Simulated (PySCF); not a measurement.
**CH2S− (SMILES [CH2][S-]): UB3LYP/STO-6G**

Aim: the energy change on altering one bond length of CH2S− at UB3LYP/STO-6G, from 2 runs. Input form: a Python script.

The calculation is run with PySCF 2.14.0.

11 further runs of the same task are left out: 2 that didn't finish, 9 set aside as unsound or not needed.

## (1) The structure to begin with

CH2S−: 4 atoms, total charge -1, spin state doublet. As SMILES, `[CH2][S-]`. Geometry: relaxed at GFN2-xTB.

Bond lengths: C1–S2 1.701 Å, C1–H3 1.088 Å, C1–H4 1.088 Å. Angles: S2–C1–H3 117.7°, S2–C1–H4 117.7°, H3–C1–H4 115.3°.

## (2) A single-point energy at UB3LYP/STO-6G

Contents of job.py:

```python
# [CH2][S-]
from pyscf import gto, dft

mol = gto.M(
    atom='C 0.120820 -0.185020 0.041880; S -0.351220 1.263980 0.798430; H -0.636130 -0.955650 -0.091780; H 0.866540 -0.123310 -0.748530',
    spin=1,
    charge=-1,
    verbose=4,
    max_memory=1860,
    basis='sto-6g',
)

ks = dft.UKS(mol)
ks.xc = 'b3lyp'
ks.grids.level = 5
ks.conv_tol = 1e-10
ks.kernel()
if not ks.converged:
    ks = ks.newton().run(ks.mo_coeff, ks.mo_occ)

e_tot = ks.e_tot
print('Final energy', e_tot)
```

Launch:

```
OMP_NUM_THREADS=1 python job.py
```

What it wrote:

```text
PySCF version 2.14.0

[INPUT] num. atoms = 4
[INPUT] num. electrons = 25
[INPUT] charge = -1
[INPUT] spin (= nelec alpha-beta = 2S) = 1
[INPUT] symmetry False subgroup None
[INPUT] Mole.unit = angstrom
[INPUT] Symbol           X                Y                Z      unit          X                Y                Z       unit  Magmom
[INPUT]  1 C      0.120820000000  -0.185020000000   0.041880000000 AA    0.228316710370  -0.349637127567   0.079141730097 Bohr   0.0
[INPUT]  2 S     -0.351220000000   1.263980000000   0.798430000000 AA   -0.663709609470   2.388576026928   1.508814029636 Bohr   0.0
[INPUT]  3 H     -0.636130000000  -0.955650000000  -0.091780000000 AA   -1.202111479620  -1.805916770941  -0.173439063713 Bohr   0.0
[INPUT]  4 H      0.866540000000  -0.123310000000  -0.748530000000 AA    1.637523275981  -0.233022128420  -1.414516696021 Bohr   0.0

nuclear repulsion = 43.0111782494955
number of shells = 10
number of NR pGTOs = 96
number of NR cGTOs = 16
basis = sto-6g
ecp = {}

******** <class 'pyscf.dft.uks.UKS'> ********
method = UKS
initial guess = minao
damping factor = 0
level_shift factor = 0
DIIS = <class 'pyscf.scf.diis.CDIIS'>
diis_start_cycle = 1
diis_space = 8
diis_damp = 0
SCF conv_tol = 1e-10
SCF conv_tol_grad = None
SCF max_cycles = 50
direct_scf = True
direct_scf_tol = 1e-13
number electrons alpha = 13  beta = 12
XC library pyscf.dft.libxc version 7.0.0
    S. Lehtola, C. Steigemann, M. J.T. Oliveira, and M. A.L. Marques.,  SoftwareX 7, 1–5 (2018)
XC functionals = b3lyp
    P. J. Stephens, F. J. Devlin, C. F. Chabalowski, and M. J. Frisch.,  J. Phys. Chem. 98, 11623 (1994)
radial grids:
    Treutler-Ahlrichs [JCP 102, 346 (1995); DOI:10.1063/1.469408] (M4) radial grids

becke partition: Becke, JCP 88, 2547 (1988); DOI:10.1063/1.454033
pruning grids: <function nwchem_prune>
grids dens level: 5
symmetrized grids: False
atomic radii adjust function: <function treutler_atomic_radii_adjust>
small_rho_cutoff = 0
Set gradient conv threshold to 1e-05
tot grids = 133112
init E= -435.789269718335
[... the frontier-level lines of each cycle are left out ...]

cycle= 1 E= -435.753399132553  delta_E= 0.0359  |g|= 0.173  |ddm|= 1.94
cycle= 2 E= -435.776619118585  delta_E= -0.0232  |g|= 0.084  |ddm|= 0.558
cycle= 3 E= -435.781217524833  delta_E= -0.0046  |g|= 0.0599  |ddm|= 0.27
cycle= 4 E= -435.783905515957  delta_E= -0.00269  |g|= 0.00275  |ddm|= 0.0975
cycle= 5 E= -435.783912727284  delta_E= -7.21e-06  |g|= 0.000506  |ddm|= 0.00554
cycle= 6 E= -435.78391311868  delta_E= -3.91e-07  |g|= 0.000105  |ddm|= 0.00161
cycle= 7 E= -435.783913133929  delta_E= -1.52e-08  |g|= 2.78e-05  |ddm|= 0.000313
cycle= 8 E= -435.783913134595  delta_E= -6.67e-10  |g|= 4.08e-06  |ddm|= 5.84e-05
cycle= 9 E= -435.78391313461  delta_E= -1.5e-11  |g|= 3.16e-07  |ddm|= 9.19e-06
Extra cycle  E= -435.783913134611  delta_E= -3.41e-13  |g|= 3.11e-07  |ddm|= 1.14e-06
converged SCF energy = -435.783913134611  <S^2> = 0.75099901  2S+1 = 2.0009988
Final energy -435.78391313461054
```

Run time: 3.9 s. Hardware: 1 thread of Arm Neoverse V1, shared host; peak memory 0.19 GiB.

## (3) The distorted shape

Contents of geometry.xyz:

```xyz
4

C     -0.028323    -0.197362     0.199961
S     -0.500363     1.251638     0.956511
H     -0.785273    -0.967992     0.066301
H      0.866540    -0.123310    -0.748530
```

Contents of calc.py:

```python
from pyscf import gto, dft

molecule = gto.Mole()
molecule.atom = 'geometry.xyz'
molecule.charge = -1
molecule.max_memory = 1860
molecule.basis = 'sto-6g'
molecule.verbose = 3
molecule.spin = 1
molecule.build()

myscf = dft.UKS(molecule)
myscf.xc = 'b3lyp'
myscf.conv_tol = 1e-10
myscf.grids.level = 5
myscf.kernel()
if not myscf.converged:
    myscf = myscf.newton().run(myscf.mo_coeff, myscf.mo_occ)

energy = myscf.e_tot
print(f'total energy: {energy:.8f} hartree')
```

Launch:

```
OMP_NUM_THREADS=1 python calc.py
```

What it wrote:

```text
WARN: HOMO -0.0894297533372756 >= LUMO -0.0894297533372754

converged SCF energy = -435.766375322548  <S^2> = 0.75129684  2S+1 = 2.0012964
total energy: -435.76637532 hartree
```

Wall time 4.2 s (1 thread of Arm Neoverse V1, shared host); peak memory 0.2 GiB.

## (4) What came out

Level: UB3LYP/STO-6G.

| quantity | value |
| --- | --- |
| first shape: total energy | -435.78391 Eh |
| first shape: HOMO energy (highest over α and β) | 8.13 eV |
| first shape: LUMO energy (lowest over α and β) | 11.69 eV |
| first shape: ⟨S²⟩ | 0.751 |
| distorted shape: total energy | -435.76638 Eh |
| distorted shape: HOMO energy (highest over α and β) | 7.94 eV |
| distorted shape: LUMO energy (lowest over α and β) | 11.52 eV |
| distorted shape: ⟨S²⟩ | 0.751 |
| energy change with the C1–H4 bond stretched from 1.088 to 1.306 Å | 0.477 eV |

In words: With the C1–H4 bond stretched from 1.088 to 1.306 Å the energy rises by 0.48 eV (11.0 kcal/mol). The first shape isn't relaxed at this level, so the change isn't measured from a minimum. The minimal basis adds a large error of its own. The HOMO (first shape) lies at positive energy, 8.13 eV; only total energies tell whether the electron is bound. The HOMO (distorted shape) lies at positive energy, 7.94 eV; only total energies tell whether the electron is bound.
